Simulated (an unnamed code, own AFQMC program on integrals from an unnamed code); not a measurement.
# SiH₂O (triplet): quantum Monte Carlo beside coupled cluster at angle O2–Si1–H3 = 116.3°, cc-pVDZ

How near does AFQMC come to the top of the ladder for SiH₂O (triplet)?

Program: unnamed code, Gaussian basis, and an in-house AFQMC program on its integrals; all values are calculated. Level of theory: cc-pVDZ, frozen cores. These are calculated values, not measurements.

The runs, in order: PBE (unrestricted); r2SCAN (unrestricted); PBE0 (unrestricted); B3LYP (unrestricted); wB97M-V (unrestricted); B2PLYP (unrestricted); CCSD(T) on UHF; CCSDT(Q) on UHF; Phaseless AFQMC, CISD trial on UHF; Phaseless AFQMC, single-determinant trial on UHF; Free-projection AFQMC, CISD trial on UHF.

## Step 1: What is computed

The geometry derives from a PBE0/def2-TZVP stationary point (not a proven minimum). One angle is set to the value named; bond lengths are kept.

4 atoms, charge 0, spin multiplicity 3.

Atoms are counted from 1 here; the program's logs count them from 0.

Bond lengths: Si1–O2 1.654 Å, Si1–H3 1.497 Å, O2–H4 0.960 Å. Angles: O2–Si1–H3 116.3°, Si1–O2–H4 116.5°.

## Step 2: PBE (unrestricted)

Contents of in.yaml:

```yaml
crystal:
  periodic: [false, false, false]
  atoms:
    - {symbol: Si, position_ang: [0.025157, -0.096377, 0.597723]}
    - {symbol: O, position_ang: [-0.094714, 0.094069, -1.040960]}
    - {symbol: H, position_ang: [0.079727, 1.161161, 1.408550]}
    - {symbol: H, position_ang: [0.722716, 0.031127, -1.540129]}
basis:
  gaussian: {orbitals: cc-pVDZ}
magnetization: {spin_polarized: true, initial_magnetization: 2}
hamiltonian: {xc: {name: PBE}}
output: {orbitals: {seedname: orbitals}}
```

Command:

```
> dft run in.yaml --threads 1 --pin off --events-out ev --progress --plain --max-ram 1382MiB
```

Output:

```text
Functional definition: PBE
  name "PBE"
  cite "Perdew, Burke & Ernzerhof, Phys. Rev. Lett. 77, 3865 (1996) doi:10.1103/PhysRevLett.77.3865"
  parent pbe
  parameter kappa = 0.804
  parameter beta = 0.06672455060314922
  exchange = pbe_x(kappa = kappa, mu = beta*pi^2/3)
  correlation = pbe_c(beta = beta)
489 factors; their error is unknown
mean field evaluation 1: about -9943.8851 eV, gradient 3.7e1 eV
mean field evaluation 2: about -9895.0406 eV, gradient 1.1e2 eV
mean field evaluation 4: about -9948.5951 eV, gradient 3.7e0 eV
mean field evaluation 8: about -9948.7016 eV, gradient 4.5e-2 eV
mean field evaluation 16: about -9948.6837 eV, gradient 5.2e-5 eV
mean field -9948.68374345 eV, -365.6073841119 hartree, gradient 5.2e-5 eV, S^2 2.001820; 0 other end points of the search recorded, 0 dependent functions left out
reference -9948.68377130 eV, -365.6073851352 hartree; 13, 11 occupied and 29, 31 virtual orbitals, 489 factors
Total energy: -9948.68377130 eV, -365.6073851352 hartree
```

It took 0.79 s on 1 thread of Arm Neoverse V2, shared host.

From the report: ⟨S²⟩ of the determinant 2.002 (pure triplet: 2.00).

## Step 3: r2SCAN (unrestricted)

in.yaml, as its differences from that of step 2:

```diff
@@ -10,3 +10,2 @@
 magnetization: {spin_polarized: true, initial_magnetization: 2}
-hamiltonian: {xc: {name: PBE}}
-output: {orbitals: {seedname: orbitals}}
+hamiltonian: {xc: {name: r2SCAN}}
```

Launched as before.

Output:

```text
Functional definition: r2SCAN
  name "r2SCAN"
  cite "Furness, Kaplan, Ning, Perdew & Sun, J. Phys. Chem. Lett. 11, 8208 (2020) doi:10.1021/acs.jpclett.0c02405"
  cite "Furness, Kaplan, Ning, Perdew & Sun, J. Phys. Chem. Lett. 11, 9248 (2020) doi:10.1021/acs.jpclett.0c03077"
  parent r2scan
  parameter k0 = 0.174
  parameter k1 = 0.065
  parameter a1 = 4.9479
  exchange = r2scan_x(k0 = k0, k1 = k1, a1 = a1)
  correlation = r2scan_c
489 factors; their error is unknown
mean field evaluation 1: about -9949.2755 eV, gradient 3.4e1 eV
mean field evaluation 2: about -9920.1060 eV, gradient 8.6e1 eV
mean field evaluation 4: about -9953.3251 eV, gradient 1.9e0 eV
mean field evaluation 8: about -9953.3372 eV, gradient 3.2e-2 eV
mean field evaluation 16: about -9953.3372 eV, gradient 4.8e-5 eV
mean field -9953.33717167 eV, -365.7783944447 hartree, gradient 4.8e-5 eV, S^2 2.003826; 0 other end points of the search recorded, 0 dependent functions left out
reference -9953.33718093 eV, -365.7783947851 hartree; 13, 11 occupied and 29, 31 virtual orbitals, 489 factors
Total energy: -9953.33718093 eV, -365.7783947851 hartree
```

Run time: 1.9 s. Hardware: 1 thread of Arm Neoverse V2, shared host.

From the report: ⟨S²⟩ of the determinant 2.004 (pure triplet: 2.00).

## Step 4: PBE0 (unrestricted)

in.yaml, as its differences from that of step 3:

```diff
@@ -10,2 +10,3 @@
 magnetization: {spin_polarized: true, initial_magnetization: 2}
-hamiltonian: {xc: {name: r2SCAN}}
+hamiltonian: {xc: {name: PBE0}}
+output: {orbitals: {seedname: orbitals}}
```

The command is unchanged.

Output:

```text
Functional definition: PBE0
  name "PBE0"
  cite "Adamo & Barone, J. Chem. Phys. 110, 6158 (1999) doi:10.1063/1.478522"
  cite "Perdew, Burke & Ernzerhof, Phys. Rev. Lett. 77, 3865 (1996) doi:10.1103/PhysRevLett.77.3865"
  parent pbe
  parameter a = 0.25
  parameter kappa = 0.804
  parameter beta = 0.06672455060314922
  exchange = (1 - a)*pbe_x(kappa = kappa, mu = beta*pi^2/3) + a*exact_x
  correlation = pbe_c(beta = beta)
399 factors; integrals over basis functions are off by at most 1.3e-3 eV
mean field evaluation 1: about -9945.9885 eV, gradient 3.1e1 eV
mean field evaluation 2: about -9934.7118 eV, gradient 6.1e1 eV
mean field evaluation 4: about -9949.3771 eV, gradient 7.8e-1 eV
mean field evaluation 8: about -9949.4701 eV, gradient 8.7e-2 eV
mean field evaluation 16: about -9949.4702 eV, gradient 1.0e-4 eV
mean field -9949.47023168 eV, -365.6362870210 hartree, gradient 2.3e-5 eV, S^2 2.002550; 0 other end points of the search recorded, 0 dependent functions left out
reference -9949.47025251 eV, -365.6362877868 hartree; 13, 11 occupied and 29, 31 virtual orbitals, 399 factors
Total energy: -9949.47025251 eV, -365.6362877868 hartree
```

Run time: 1.1 s. Hardware: 1 thread of Arm Neoverse V2, shared host.

From the report: ⟨S²⟩ of the determinant 2.003 (pure triplet: 2.00).

## Step 5: B3LYP (unrestricted)

in.yaml, as its differences from that of step 4:

```diff
@@ -10,3 +10,2 @@
 magnetization: {spin_polarized: true, initial_magnetization: 2}
-hamiltonian: {xc: {name: PBE0}}
-output: {orbitals: {seedname: orbitals}}
+hamiltonian: {xc: {name: B3LYP}}
```

Launched as before.

Output, cut to the lines that bear on the results:

```text
Functional definition: B3LYP
  name "B3LYP"
  cite "Stephens, Devlin, Chabalowski & Frisch, J. Phys. Chem. 98, 11623 (1994) doi:10.1021/j100096a001"
  cite "Becke, Phys. Rev. A 38, 3098 (1988) doi:10.1103/PhysRevA.38.3098"
  cite "Lee, Yang & Parr, Phys. Rev. B 37, 785 (1988) doi:10.1103/PhysRevB.37.785"
  cite "Vosko, Wilk & Nusair, Can. J. Phys. 58, 1200 (1980) doi:10.1139/p80-159"
[...]
399 factors; integrals over basis functions are off by at most 1.3e-3 eV
[...]
mean field -9955.44709725 eV, -365.8559327795 hartree, gradient 4.3e-5 eV, S^2 2.002403; 0 other end points of the search recorded, 0 dependent functions left out
reference -9955.44727553 eV, -365.8559393313 hartree; 13, 11 occupied and 29, 31 virtual orbitals, 399 factors
Total energy: -9955.44727553 eV, -365.8559393313 hartree
```

Run time: 1 s. Hardware: 1 thread of Arm Neoverse V2, shared host.

From the report: ⟨S²⟩ of the determinant 2.002 (pure triplet: 2.00).

## Step 6: wB97M-V (unrestricted)

in.yaml, as its differences from that of step 5:

```diff
@@ -10,2 +10,3 @@
 magnetization: {spin_polarized: true, initial_magnetization: 2}
-hamiltonian: {xc: {name: B3LYP}}
+hamiltonian: {xc: {name: wB97M-V}}
+output: {orbitals: {seedname: orbitals}}
```

The command is unchanged.

Output, cut to the lines that bear on the results:

```text
Functional definition: wB97M-V
  name "wB97M-V"
  cite "Mardirossian & Head-Gordon, J. Chem. Phys. 144, 214110 (2016) doi:10.1063/1.4952647"
  cite "Becke, J. Chem. Phys. 107, 8554 (1997) doi:10.1063/1.475007"
  cite "Vydrov & Van Voorhis, J. Chem. Phys. 133, 244103 (2010) doi:10.1063/1.3521275"
  # Of w^i u^j: cxij and so on, Table III.
[...]
  gx(w, u) = 1 - cx + cx01*u + cx10*w
  gss(w, u) = css00 + css04*u^4 + css10*w + css20*w^2 + css43*w^4*u^3
  gos(w, u) = cos00 + cos10*w + (cos20 + cos21*u)*w^2 + (cos60 + cos61*u)*w^6
[...]
      + integral(e_c_pw_mod_opposite_spin*gos(b97_w_opposite, b97_u_opposite)) + vv10(b, c)
399 factors; integrals over basis functions are off by at most 1.3e-3 eV
128 factors; integrals over basis functions are off by at most 1.1e-5 eV
[...]
mean field -9953.49480612 eV, -365.7841874039 hartree, gradient 6.2e-5 eV, S^2 2.001916; 0 other end points of the search recorded, 0 dependent functions left out
reference -9953.49483590 eV, -365.7841884984 hartree; 13, 11 occupied and 29, 31 virtual orbitals, 399 factors
Total energy: -9953.49483590 eV, -365.7841884984 hartree
```

Wall time 4.7 s (1 thread of Arm Neoverse V2, shared host).

From the report: ⟨S²⟩ of the determinant 2.002 (pure triplet: 2.00).

## Step 7: B2PLYP (unrestricted)

in.yaml, as its differences from that of step 6:

```diff
@@ -10,3 +10,3 @@
 magnetization: {spin_polarized: true, initial_magnetization: 2}
-hamiltonian: {xc: {name: wB97M-V}}
-output: {orbitals: {seedname: orbitals}}
+hamiltonian: {xc: {name: B2PLYP}}
+correlation: {electrons: outside_noble_gas}
```

Launched as before.

Output, cut to the lines that bear on the results:

```text
Functional definition: B2PLYP
  name "B2PLYP"
  cite "Grimme, J. Chem. Phys. 124, 034108 (2006) doi:10.1063/1.2148954"
  cite "Becke, Phys. Rev. A 38, 3098 (1988) doi:10.1103/PhysRevA.38.3098"
  cite "Lee, Yang & Parr, Phys. Rev. B 37, 785 (1988) doi:10.1103/PhysRevB.37.785"
[...]
399 factors; integrals over basis functions are off by at most 1.3e-3 eV
[...]
mean field -9947.39120805 eV, -365.5598843118 hartree, gradient 4.8e-6 eV, S^2 2.004211; 0 other end points of the search recorded, 0 dependent functions left out
6 core orbitals not correlated: weight in the atoms' cores, before any rotation towards them, 1.000 or more for the frozen orbitals, at most 0.000 for the correlated occupied ones
reference -9947.39132054 eV, -365.5598884460 hartree; 7, 5 occupied and 29, 31 virtual orbitals, 399 factors
second order -8.55882705 eV of doubles, -0.00000000 eV of singles
Total energy: -9949.70220385 eV, -365.6448118410 hartree
```

Run time: 1.2 s. Hardware: 1 thread of Arm Neoverse V2, shared host.

From the report: ⟨S²⟩ of the determinant 2.004 (pure triplet: 2.00).

## Step 8: CCSD(T) on UHF

in.yaml, as its differences from that of step 7:

```diff
@@ -10,3 +10,2 @@
 magnetization: {spin_polarized: true, initial_magnetization: 2}
-hamiltonian: {xc: {name: B2PLYP}}
-correlation: {electrons: outside_noble_gas}
+correlation: {method: ccsd_t, electrons: outside_noble_gas, hamiltonian_folder: ham}
```

Launched as before.

Output, cut to the lines that bear on the results:

```text
Functional definition: HF
  name "HF"
  cite "Fock, Z. Phys. 61, 126 (1930) doi:10.1007/BF01340294"
  parent pbe
[...]
399 factors; integrals over basis functions are off by at most 1.3e-3 eV
[...]
mean field -9929.63767950 eV, -364.9074541714 hartree, gradient 9.0e-6 eV, S^2 2.005400; 0 other end points of the search recorded, 0 dependent functions left out
6 core orbitals not correlated: weight in the atoms' cores, before any rotation towards them, 1.000 or more for the frozen orbitals, at most 0.000 for the correlated occupied ones
reference -9929.63767950 eV, -364.9074541714 hartree; 7, 5 occupied and 29, 31 virtual orbitals, 399 factors
second order -6.92457957 eV of doubles, -0.00000000 eV of singles
cycle   1  -7.16032755 eV  change   -2.4e-1 eV  update   7.2e-2
[...]
cycle  11  -7.44943069 eV  change   -1.5e-5 eV  update   1.1e-5
perturbative correction -0.16825497 eV, -0.0061832562 hartree
Total energy: -9937.25536516 eV, -365.1873989560 hartree
```

Wall time 0.81 s (1 thread of Arm Neoverse V2, shared host).

From the report: ⟨S²⟩ of the determinant 2.005 (pure triplet: 2.00); correlation -7.6177 eV; T1 0.020; largest double amplitude 0.03.

This run also writes the integrals to the folder ham.

(Part 1 of 2 ends here.)
